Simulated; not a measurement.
**NO+ (triplet): wB97M-V, B2PLYP over a scan of the distance N1–O2, 6-31G**

How well do these functionals follow the top wave-function level for NO+ (triplet) over a scan of the distance N1–O2?

Program: an electronic-structure code, Gaussian basis. Level of theory: 6-31G, all electrons in the functionals, frozen cores in the correlation of double hybrids and RPA. These are calculated values, not measurements.

To be run: wB97M-V, B2PLYP, at 1.016 Å; 1.127 Å; 1.268 Å; 1.377 Å; 1.512 Å; 1.766 Å; 2.064 Å; 2.378 Å; 2.829 Å; 3.342 Å; 4.287 Å.

32 further runs of the same task are left out: 3 for a known fault of the program, 27 that didn't finish, 2 set aside as unsound or not needed. Runs told in other sessions of the task aren't counted.

**1. The geometry**

The geometry derives from a PBE0/def2-TZVP stationary point (not a proven minimum). One bond is set to the value named and the two fragments are kept rigid.

2 atoms, charge 1, spin multiplicity 3.

Atoms are counted from 1 here; the program's logs count them from 0.

Bond lengths: N1–O2 1.268 Å.

No dispersion term is added; wB97M-V holds VV10 nonlocal correlation.

The geometry shown and the zero of energy belong to the point 1.268 Å. The yardstick, FCI, and other wave-function levels (R restricted, U unrestricted, valence and pair active spaces) come from earlier runs.

**2. wB97M-V, 1.016 Å**

in.yaml

```yaml
crystal:
  periodic: [false, false, false]
  atoms:
    - {symbol: N, position_ang: [0.000000, 0.000000, 0.000000]}
    - {symbol: O, position_ang: [0.000000, 0.000000, 1.016000]}
basis:
  gaussian: {orbitals: 6-31G}
total_charge: 1
magnetization: {spin_polarized: true, initial_magnetization: 2}
hamiltonian: {xc: {name: wB97M-V}}
output: {forces: true, orbitals: {seedname: orbitals}}
```

The run is started by

```console
dft run in.yaml --threads 1 --pin off --events-out ev --progress --plain --max-ram 2393MiB
```

Output, cut to the lines that bear on the results:

```text
Functional definition: wB97M-V
  name "wB97M-V"
  cite "Mardirossian & Head-Gordon, J. Chem. Phys. 144, 214110 (2016) doi:10.1063/1.4952647"
  cite "Becke, J. Chem. Phys. 107, 8554 (1997) doi:10.1063/1.475007"
  cite "Vydrov & Van Voorhis, J. Chem. Phys. 133, 244103 (2010) doi:10.1063/1.3521275"
  # Of w^i u^j: cxij and so on, Table III.
[...]
  gx(w, u) = 1 - cx + cx01*u + cx10*w
  gss(w, u) = css00 + css04*u^4 + css10*w + css20*w^2 + css43*w^4*u^3
  gos(w, u) = cos00 + cos10*w + (cos20 + cos21*u)*w^2 + (cos60 + cos61*u)*w^6
[...]
      + integral(e_c_pw_mod_opposite_spin*gos(b97_w_opposite, b97_u_opposite)) + vv10(b, c)
212 factors; integrals over basis functions are off by at most 1.4e-4 eV
78 factors; integrals over basis functions are off by at most 2.8e-6 eV
[...]
mean field -3513.38381324 eV, -129.1144736796 hartree, gradient 6.2e-5 eV, S^2 2.008585; 0 other end points of the search recorded, 0 dependent functions left out
[...]
reference -3513.38382347 eV, -129.1144740553 hartree; 8, 6 occupied and 10, 12 virtual orbitals, 212 factors
Total energy: -3513.38382347 eV, -129.1144740553 hartree
Atom 0 at     0.000000     0.000000     0.000000 Å, force     0.000000    -0.000000   -29.301217 eV/Å
Atom 1 at     0.000000     0.000000     1.016000 Å, force    -0.000000    -0.000000    29.301217 eV/Å
Dipole moment:    -0.000000     0.000000    -0.342907 e Å
```

Wall time 1.1 s (1 thread of AMD EPYC 7B13, shared host).

From the report: ⟨S²⟩ of the determinant 2.009 (pure triplet: 2.00).

**3. wB97M-V, 1.127 Å**

in.yaml: that of step 2 with these lines changed.

```diff
@@ -4,3 +4,3 @@
     - {symbol: N, position_ang: [0.000000, 0.000000, 0.000000]}
-    - {symbol: O, position_ang: [0.000000, 0.000000, 1.016000]}
+    - {symbol: O, position_ang: [0.000000, 0.000000, 1.127000]}
 basis:
```

The command is unchanged.

Output, cut to the lines that bear on the results:

```text
Functional definition: wB97M-V
  name "wB97M-V"
  cite "Mardirossian & Head-Gordon, J. Chem. Phys. 144, 214110 (2016) doi:10.1063/1.4952647"
  cite "Becke, J. Chem. Phys. 107, 8554 (1997) doi:10.1063/1.475007"
  cite "Vydrov & Van Voorhis, J. Chem. Phys. 133, 244103 (2010) doi:10.1063/1.3521275"
  # Of w^i u^j: cxij and so on, Table III.
[...]
  gx(w, u) = 1 - cx + cx01*u + cx10*w
  gss(w, u) = css00 + css04*u^4 + css10*w + css20*w^2 + css43*w^4*u^3
  gos(w, u) = cos00 + cos10*w + (cos20 + cos21*u)*w^2 + (cos60 + cos61*u)*w^6
[...]
      + integral(e_c_pw_mod_opposite_spin*gos(b97_w_opposite, b97_u_opposite)) + vv10(b, c)
212 factors; integrals over basis functions are off by at most 8.2e-5 eV
78 factors; integrals over basis functions are off by at most 2.7e-6 eV
[...]
mean field -3515.23673312 eV, -129.1825672292 hartree, gradient 1.6e-5 eV, S^2 2.013981; 2 other end points of the search recorded, 0 dependent functions left out
[...]
reference -3515.23674352 eV, -129.1825676112 hartree; 8, 6 occupied and 10, 12 virtual orbitals, 212 factors
Total energy: -3515.23674352 eV, -129.1825676112 hartree
Atom 0 at     0.000000     0.000000     0.000000 Å, force     0.000000    -0.000000    -6.965004 eV/Å
Atom 1 at     0.000000     0.000000     1.127000 Å, force    -0.000000    -0.000000     6.965004 eV/Å
Dipole moment:    -0.000000     0.000000    -0.323370 e Å
```

It took 1.3 s on 1 thread of AMD EPYC 7B13, shared host.

From the report: ⟨S²⟩ of the determinant 2.014 (pure triplet: 2.00).

**4. wB97M-V, 1.268 Å**

in.yaml: that of step 3 with these lines changed.

```diff
@@ -4,3 +4,3 @@
     - {symbol: N, position_ang: [0.000000, 0.000000, 0.000000]}
-    - {symbol: O, position_ang: [0.000000, 0.000000, 1.127000]}
+    - {symbol: O, position_ang: [0.000000, 0.000000, 1.267900]}
 basis:
```

Launched as before.

Output, cut to the lines that bear on the results:

```text
Functional definition: wB97M-V
  name "wB97M-V"
  cite "Mardirossian & Head-Gordon, J. Chem. Phys. 144, 214110 (2016) doi:10.1063/1.4952647"
  cite "Becke, J. Chem. Phys. 107, 8554 (1997) doi:10.1063/1.475007"
  cite "Vydrov & Van Voorhis, J. Chem. Phys. 133, 244103 (2010) doi:10.1063/1.3521275"
  # Of w^i u^j: cxij and so on, Table III.
[...]
  gx(w, u) = 1 - cx + cx01*u + cx10*w
  gss(w, u) = css00 + css04*u^4 + css10*w + css20*w^2 + css43*w^4*u^3
  gos(w, u) = cos00 + cos10*w + (cos20 + cos21*u)*w^2 + (cos60 + cos61*u)*w^6
[...]
      + integral(e_c_pw_mod_opposite_spin*gos(b97_w_opposite, b97_u_opposite)) + vv10(b, c)
212 factors; integrals over basis functions are off by at most 8.9e-5 eV
78 factors; integrals over basis functions are off by at most 2.4e-6 eV
[...]
mean field -3515.86576294 eV, -129.2056836487 hartree, gradient 3.0e-5 eV, S^2 2.001786; 3 other end points of the search recorded, 0 dependent functions left out
[...]
reference -3515.86577351 eV, -129.2056840371 hartree; 8, 6 occupied and 10, 12 virtual orbitals, 212 factors
Total energy: -3515.86577351 eV, -129.2056840371 hartree
Atom 0 at     0.000000     0.000000     0.000000 Å, force     0.000000    -0.000000    -3.019766 eV/Å
Atom 1 at     0.000000     0.000000     1.267900 Å, force    -0.000000     0.000000     3.019766 eV/Å
Dipole moment:    -0.000000    -0.000000    -0.097469 e Å
```

Run time: 2.4 s. Hardware: 1 thread of AMD EPYC 7B13, shared host.

From the report: ⟨S²⟩ of the determinant 2.002 (pure triplet: 2.00).

**5. wB97M-V, 1.377 Å**

in.yaml

```yaml
crystal:
  periodic: [false, false, false]
  atoms:
    - {symbol: N, position_ang: [0.000000, 0.000000, 0.000000]}
    - {symbol: O, position_ang: [0.000000, 0.000000, 1.377000]}
basis:
  gaussian: {orbitals: 6-31G}
total_charge: 1
magnetization: {spin_polarized: true, initial_magnetization: 2}
hamiltonian: {xc: {name: wB97M-V}}
output: {orbitals: {seedname: orbitals}}
```

The command is unchanged.

Output, cut to the lines that bear on the results:

```text
Functional definition: wB97M-V
  name "wB97M-V"
  cite "Mardirossian & Head-Gordon, J. Chem. Phys. 144, 214110 (2016) doi:10.1063/1.4952647"
  cite "Becke, J. Chem. Phys. 107, 8554 (1997) doi:10.1063/1.475007"
  cite "Vydrov & Van Voorhis, J. Chem. Phys. 133, 244103 (2010) doi:10.1063/1.3521275"
  # Of w^i u^j: cxij and so on, Table III.
[...]
  gx(w, u) = 1 - cx + cx01*u + cx10*w
  gss(w, u) = css00 + css04*u^4 + css10*w + css20*w^2 + css43*w^4*u^3
  gos(w, u) = cos00 + cos10*w + (cos20 + cos21*u)*w^2 + (cos60 + cos61*u)*w^6
[...]
      + integral(e_c_pw_mod_opposite_spin*gos(b97_w_opposite, b97_u_opposite)) + vv10(b, c)
210 factors; integrals over basis functions are off by at most 9.2e-5 eV
78 factors; integrals over basis functions are off by at most 2.3e-6 eV
[...]
mean field -3515.89096848 eV, -129.2066099351 hartree, gradient 1.6e-5 eV, S^2 2.002094; 4 other end points of the search recorded, 0 dependent functions left out
reference -3515.89097925 eV, -129.2066103309 hartree; 8, 6 occupied and 10, 12 virtual orbitals, 210 factors
Total energy: -3515.89097925 eV, -129.2066103309 hartree
```

It took 2.1 s on 1 thread of AMD EPYC 7B13, shared host.

From the report: ⟨S²⟩ of the determinant 2.002 (pure triplet: 2.00).

From 1.268 Å: -0.6 kcal/mol.

**6. wB97M-V, 1.512 Å**

in.yaml

```yaml
crystal:
  periodic: [false, false, false]
  atoms:
    - {symbol: N, position_ang: [0.000000, 0.000000, 0.000000]}
    - {symbol: O, position_ang: [0.000000, 0.000000, 1.512000]}
basis:
  gaussian: {orbitals: 6-31G}
total_charge: 1
magnetization: {spin_polarized: true, initial_magnetization: 2}
hamiltonian: {xc: {name: wB97M-V}}
output: {forces: true, orbitals: {seedname: orbitals}}
```

Same command.

Output, cut to the lines that bear on the results:

```text
Functional definition: wB97M-V
  name "wB97M-V"
  cite "Mardirossian & Head-Gordon, J. Chem. Phys. 144, 214110 (2016) doi:10.1063/1.4952647"
  cite "Becke, J. Chem. Phys. 107, 8554 (1997) doi:10.1063/1.475007"
  cite "Vydrov & Van Voorhis, J. Chem. Phys. 133, 244103 (2010) doi:10.1063/1.3521275"
  # Of w^i u^j: cxij and so on, Table III.
[...]
  gx(w, u) = 1 - cx + cx01*u + cx10*w
  gss(w, u) = css00 + css04*u^4 + css10*w + css20*w^2 + css43*w^4*u^3
  gos(w, u) = cos00 + cos10*w + (cos20 + cos21*u)*w^2 + (cos60 + cos61*u)*w^6
[...]
      + integral(e_c_pw_mod_opposite_spin*gos(b97_w_opposite, b97_u_opposite)) + vv10(b, c)
210 factors; integrals over basis functions are off by at most 9.4e-5 eV
78 factors; integrals over basis functions are off by at most 2.3e-6 eV
[...]
mean field -3515.42155123 eV, -129.1893591693 hartree, gradient 7.6e-6 eV, S^2 2.047695; 5 other end points of the search recorded, 0 dependent functions left out
[...]
reference -3515.42156226 eV, -129.1893595748 hartree; 8, 6 occupied and 10, 12 virtual orbitals, 210 factors
Total energy: -3515.42156226 eV, -129.1893595748 hartree
Atom 0 at     0.000000     0.000000     0.000000 Å, force     0.000000    -0.000000     4.438550 eV/Å
Atom 1 at     0.000000     0.000000     1.512000 Å, force    -0.000000     0.000000    -4.438550 eV/Å
Dipole moment:    -0.000000     0.000000    -0.226957 e Å
```

Run time: 2.5 s. Hardware: 1 thread of AMD EPYC 7B13, shared host.

From the report: ⟨S²⟩ of the determinant 2.048 (pure triplet: 2.00).

From 1.268 Å: +10.2 kcal/mol.

**7. wB97M-V, 1.766 Å**

in.yaml

```yaml
crystal:
  periodic: [false, false, false]
  atoms:
    - {symbol: N, position_ang: [0.000000, 0.000000, 0.000000]}
    - {symbol: O, position_ang: [0.000000, 0.000000, 1.766000]}
basis:
  gaussian: {orbitals: 6-31G}
total_charge: 1
magnetization: {spin_polarized: true, initial_magnetization: 2}
hamiltonian: {xc: {name: wB97M-V}}
output: {orbitals: {seedname: orbitals}}
```

The command is unchanged.

Output, cut to the lines that bear on the results:

```text
Functional definition: wB97M-V
  name "wB97M-V"
  cite "Mardirossian & Head-Gordon, J. Chem. Phys. 144, 214110 (2016) doi:10.1063/1.4952647"
  cite "Becke, J. Chem. Phys. 107, 8554 (1997) doi:10.1063/1.475007"
  cite "Vydrov & Van Voorhis, J. Chem. Phys. 133, 244103 (2010) doi:10.1063/1.3521275"
  # Of w^i u^j: cxij and so on, Table III.
[...]
  gx(w, u) = 1 - cx + cx01*u + cx10*w
  gss(w, u) = css00 + css04*u^4 + css10*w + css20*w^2 + css43*w^4*u^3
  gos(w, u) = cos00 + cos10*w + (cos20 + cos21*u)*w^2 + (cos60 + cos61*u)*w^6
[...]
      + integral(e_c_pw_mod_opposite_spin*gos(b97_w_opposite, b97_u_opposite)) + vv10(b, c)
207 factors; integrals over basis functions are off by at most 1.8e-4 eV
78 factors; integrals over basis functions are off by at most 3.0e-6 eV
[...]
mean field -3514.61072052 eV, -129.1595616905 hartree, gradient 1.9e-5 eV, S^2 2.869841; 8 other end points of the search recorded, 0 dependent functions left out
reference -3514.61073192 eV, -129.1595621092 hartree; 8, 6 occupied and 10, 12 virtual orbitals, 207 factors
Total energy: -3514.61073192 eV, -129.1595621092 hartree
```

It took 3.7 s on 1 thread of AMD EPYC 7B13, shared host.

From the report: ⟨S²⟩ of the determinant 2.870 (pure triplet: 2.00). The determinant of wB97M-V (⟨S²⟩ 2.87) is far from a pure spin state, so its energy mixes those of several spin states; that is harmless only where they are near-degenerate.

From 1.268 Å: +28.9 kcal/mol.

**8. wB97M-V, 2.064 Å**

in.yaml

```yaml
crystal:
  periodic: [false, false, false]
  atoms:
    - {symbol: N, position_ang: [0.000000, 0.000000, 0.000000]}
    - {symbol: O, position_ang: [0.000000, 0.000000, 2.064000]}
basis:
  gaussian: {orbitals: 6-31G}
total_charge: 1
magnetization: {spin_polarized: true, initial_magnetization: 2}
hamiltonian: {xc: {name: wB97M-V}}
output: {forces: true, orbitals: {seedname: orbitals}}
```

The command is unchanged.

Output, cut to the lines that bear on the results:

```text
Functional definition: wB97M-V
  name "wB97M-V"
  cite "Mardirossian & Head-Gordon, J. Chem. Phys. 144, 214110 (2016) doi:10.1063/1.4952647"
  cite "Becke, J. Chem. Phys. 107, 8554 (1997) doi:10.1063/1.475007"
  cite "Vydrov & Van Voorhis, J. Chem. Phys. 133, 244103 (2010) doi:10.1063/1.3521275"
  # Of w^i u^j: cxij and so on, Table III.
[...]
  gx(w, u) = 1 - cx + cx01*u + cx10*w
  gss(w, u) = css00 + css04*u^4 + css10*w + css20*w^2 + css43*w^4*u^3
  gos(w, u) = cos00 + cos10*w + (cos20 + cos21*u)*w^2 + (cos60 + cos61*u)*w^6
[...]
      + integral(e_c_pw_mod_opposite_spin*gos(b97_w_opposite, b97_u_opposite)) + vv10(b, c)
207 factors; integrals over basis functions are off by at most 2.0e-4 eV
78 factors; integrals over basis functions are off by at most 3.1e-6 eV
[...]
mean field -3514.14267966 eV, -129.1423615059 hartree, gradient 2.3e-5 eV, S^2 3.200462; 9 other end points of the search recorded, 0 dependent functions left out
[...]
reference -3514.14269136 eV, -129.1423619359 hartree; 8, 6 occupied and 10, 12 virtual orbitals, 207 factors
Total energy: -3514.14269136 eV, -129.1423619359 hartree
Atom 0 at     0.000000     0.000000     0.000000 Å, force    -0.000000    -0.000000     1.435076 eV/Å
Atom 1 at     0.000000     0.000000     2.064000 Å, force    -0.000000     0.000000    -1.435076 eV/Å
Dipole moment:     0.000000    -0.000000    -0.131597 e Å
```

Run time: 4 s. Hardware: 1 thread of AMD EPYC 7B13, shared host.

From the report: ⟨S²⟩ of the determinant 3.200 (pure triplet: 2.00). The determinant of wB97M-V (⟨S²⟩ 3.20) is far from a pure spin state, so its energy mixes those of several spin states; that is harmless only where they are near-degenerate.

From 1.268 Å: +39.7 kcal/mol.

**9. wB97M-V, 2.378 Å**

in.yaml

```yaml
crystal:
  periodic: [false, false, false]
  atoms:
    - {symbol: N, position_ang: [0.000000, 0.000000, 0.000000]}
    - {symbol: O, position_ang: [0.000000, 0.000000, 2.378000]}
basis:
  gaussian: {orbitals: 6-31G}
total_charge: 1
magnetization: {spin_polarized: true, initial_magnetization: 2}
hamiltonian: {xc: {name: wB97M-V}}
output: {orbitals: {seedname: orbitals}}
```

Launched as before.

Output, cut to the lines that bear on the results:

```text
Functional definition: wB97M-V
  name "wB97M-V"
  cite "Mardirossian & Head-Gordon, J. Chem. Phys. 144, 214110 (2016) doi:10.1063/1.4952647"
  cite "Becke, J. Chem. Phys. 107, 8554 (1997) doi:10.1063/1.475007"
  cite "Vydrov & Van Voorhis, J. Chem. Phys. 133, 244103 (2010) doi:10.1063/1.3521275"
  # Of w^i u^j: cxij and so on, Table III.
[...]
  gx(w, u) = 1 - cx + cx01*u + cx10*w
  gss(w, u) = css00 + css04*u^4 + css10*w + css20*w^2 + css43*w^4*u^3
  gos(w, u) = cos00 + cos10*w + (cos20 + cos21*u)*w^2 + (cos60 + cos61*u)*w^6
[...]
      + integral(e_c_pw_mod_opposite_spin*gos(b97_w_opposite, b97_u_opposite)) + vv10(b, c)
207 factors; integrals over basis functions are off by at most 2.6e-4 eV
78 factors; integrals over basis functions are off by at most 2.5e-6 eV
[...]
mean field -3513.71172079 eV, -129.1265240598 hartree, gradient 5.9e-6 eV, S^2 3.358499; 17 other end points of the search recorded, 0 dependent functions left out
reference -3513.71173290 eV, -129.1265245048 hartree; 8, 6 occupied and 10, 12 virtual orbitals, 207 factors
Total energy: -3513.71173290 eV, -129.1265245048 hartree
```

It took 9 s on 1 thread of AMD EPYC 7B13, shared host.

From the report: ⟨S²⟩ of the determinant 3.358 (pure triplet: 2.00). The determinant of wB97M-V (⟨S²⟩ 3.36) is far from a pure spin state, so its energy mixes those of several spin states; that is harmless only where they are near-degenerate.

From 1.268 Å: +49.7 kcal/mol.

**10. wB97M-V, 2.829 Å**

in.yaml: that of step 9 with these lines changed.

```diff
@@ -4,3 +4,3 @@
     - {symbol: N, position_ang: [0.000000, 0.000000, 0.000000]}
-    - {symbol: O, position_ang: [0.000000, 0.000000, 2.378000]}
+    - {symbol: O, position_ang: [0.000000, 0.000000, 2.829000]}
 basis:
```

Same command.

Output, cut to the lines that bear on the results:

```text
Functional definition: wB97M-V
  name "wB97M-V"
  cite "Mardirossian & Head-Gordon, J. Chem. Phys. 144, 214110 (2016) doi:10.1063/1.4952647"
  cite "Becke, J. Chem. Phys. 107, 8554 (1997) doi:10.1063/1.475007"
  cite "Vydrov & Van Voorhis, J. Chem. Phys. 133, 244103 (2010) doi:10.1063/1.3521275"
  # Of w^i u^j: cxij and so on, Table III.
[...]
  gx(w, u) = 1 - cx + cx01*u + cx10*w
  gss(w, u) = css00 + css04*u^4 + css10*w + css20*w^2 + css43*w^4*u^3
  gos(w, u) = cos00 + cos10*w + (cos20 + cos21*u)*w^2 + (cos60 + cos61*u)*w^6
[...]
      + integral(e_c_pw_mod_opposite_spin*gos(b97_w_opposite, b97_u_opposite)) + vv10(b, c)
209 factors; integrals over basis functions are off by at most 3.0e-4 eV
78 factors; integrals over basis functions are off by at most 3.5e-6 eV
[...]
mean field -3513.21439265 eV, -129.1082475877 hartree, gradient 2.5e-7 eV, S^2 3.456470; 14 other end points of the search recorded, 0 dependent functions left out
reference -3513.21440543 eV, -129.1082480575 hartree; 8, 6 occupied and 10, 12 virtual orbitals, 209 factors
Total energy: -3513.21440543 eV, -129.1082480575 hartree
```

Wall time 9.5 s (1 thread of AMD EPYC 7B13, shared host).

From the report: ⟨S²⟩ of the determinant 3.456 (pure triplet: 2.00). The determinant of wB97M-V (⟨S²⟩ 3.46) is far from a pure spin state, so its energy mixes those of several spin states; that is harmless only where they are near-degenerate.

From 1.268 Å: +61.1 kcal/mol.

**11. wB97M-V, 3.342 Å**

in.yaml: that of step 10 with these lines changed.

```diff
@@ -4,3 +4,3 @@
     - {symbol: N, position_ang: [0.000000, 0.000000, 0.000000]}
-    - {symbol: O, position_ang: [0.000000, 0.000000, 2.829000]}
+    - {symbol: O, position_ang: [0.000000, 0.000000, 3.342000]}
 basis:
```

Launched as before.

Output, cut to the lines that bear on the results:

```text
Functional definition: wB97M-V
  name "wB97M-V"
  cite "Mardirossian & Head-Gordon, J. Chem. Phys. 144, 214110 (2016) doi:10.1063/1.4952647"
  cite "Becke, J. Chem. Phys. 107, 8554 (1997) doi:10.1063/1.475007"
  cite "Vydrov & Van Voorhis, J. Chem. Phys. 133, 244103 (2010) doi:10.1063/1.3521275"
  # Of w^i u^j: cxij and so on, Table III.
[...]
  gx(w, u) = 1 - cx + cx01*u + cx10*w
  gss(w, u) = css00 + css04*u^4 + css10*w + css20*w^2 + css43*w^4*u^3
  gos(w, u) = cos00 + cos10*w + (cos20 + cos21*u)*w^2 + (cos60 + cos61*u)*w^6
[...]
      + integral(e_c_pw_mod_opposite_spin*gos(b97_w_opposite, b97_u_opposite)) + vv10(b, c)
207 factors; integrals over basis functions are off by at most 4.5e-4 eV
78 factors; integrals over basis functions are off by at most 2.4e-6 eV
[...]
mean field -3512.87745804 eV, -129.0958654692 hartree, gradient 1.9e-6 eV, S^2 3.499468; 14 other end points of the search recorded, 0 dependent functions left out
reference -3512.87747153 eV, -129.0958659650 hartree; 8, 6 occupied and 10, 12 virtual orbitals, 207 factors
Total energy: -3512.87747153 eV, -129.0958659650 hartree
```

It took 16 s on 1 thread of AMD EPYC 7B13, shared host.

From the report: ⟨S²⟩ of the determinant 3.499 (pure triplet: 2.00). The determinant of wB97M-V (⟨S²⟩ 3.50) is far from a pure spin state, so its energy mixes those of several spin states; that is harmless only where they are near-degenerate.

From 1.268 Å: +68.9 kcal/mol.

**12. wB97M-V, 4.287 Å**

in.yaml

```yaml
crystal:
  periodic: [false, false, false]
  atoms:
    - {symbol: N, position_ang: [0.000000, 0.000000, 0.000000]}
    - {symbol: O, position_ang: [0.000000, 0.000000, 4.287000]}
basis:
  gaussian: {orbitals: 6-31G}
total_charge: 1
magnetization: {spin_polarized: true, initial_magnetization: 2}
hamiltonian: {xc: {name: wB97M-V}}
output: {forces: true, orbitals: {seedname: orbitals}}
```

The command is unchanged.

Output, cut to the lines that bear on the results:

```text
Functional definition: wB97M-V
  name "wB97M-V"
  cite "Mardirossian & Head-Gordon, J. Chem. Phys. 144, 214110 (2016) doi:10.1063/1.4952647"
  cite "Becke, J. Chem. Phys. 107, 8554 (1997) doi:10.1063/1.475007"
  cite "Vydrov & Van Voorhis, J. Chem. Phys. 133, 244103 (2010) doi:10.1063/1.3521275"
  # Of w^i u^j: cxij and so on, Table III.
[...]
  gx(w, u) = 1 - cx + cx01*u + cx10*w
  gss(w, u) = css00 + css04*u^4 + css10*w + css20*w^2 + css43*w^4*u^3
  gos(w, u) = cos00 + cos10*w + (cos20 + cos21*u)*w^2 + (cos60 + cos61*u)*w^6
[...]
      + integral(e_c_pw_mod_opposite_spin*gos(b97_w_opposite, b97_u_opposite)) + vv10(b, c)
207 factors; integrals over basis functions are off by at most 1.0e-4 eV
78 factors; integrals over basis functions are off by at most 1.7e-6 eV
[...]
mean field -3512.66186741 eV, -129.0879426596 hartree, gradient 3.7e-9 eV, S^2 3.521610; 12 other end points of the search recorded, 0 dependent functions left out
[...]
reference -3512.66188232 eV, -129.0879432076 hartree; 8, 6 occupied and 10, 12 virtual orbitals, 207 factors
Total energy: -3512.66188232 eV, -129.0879432076 hartree
Atom 0 at     0.000000     0.000000     0.000000 Å, force     0.000000    -0.000000     0.094962 eV/Å
Atom 1 at     0.000000     0.000000     4.287000 Å, force     0.000000     0.000000    -0.094962 eV/Å
Dipole moment:    -0.000000     0.000000    -0.070705 e Å
```

Wall time 16 s (1 thread of AMD EPYC 7B13, shared host).

From the report: ⟨S²⟩ of the determinant 3.522 (pure triplet: 2.00). The determinant of wB97M-V (⟨S²⟩ 3.52) is far from a pure spin state, so its energy mixes those of several spin states; that is harmless only where they are near-degenerate.

From 1.268 Å: +73.9 kcal/mol.

(Continued in part 2 of 2.)
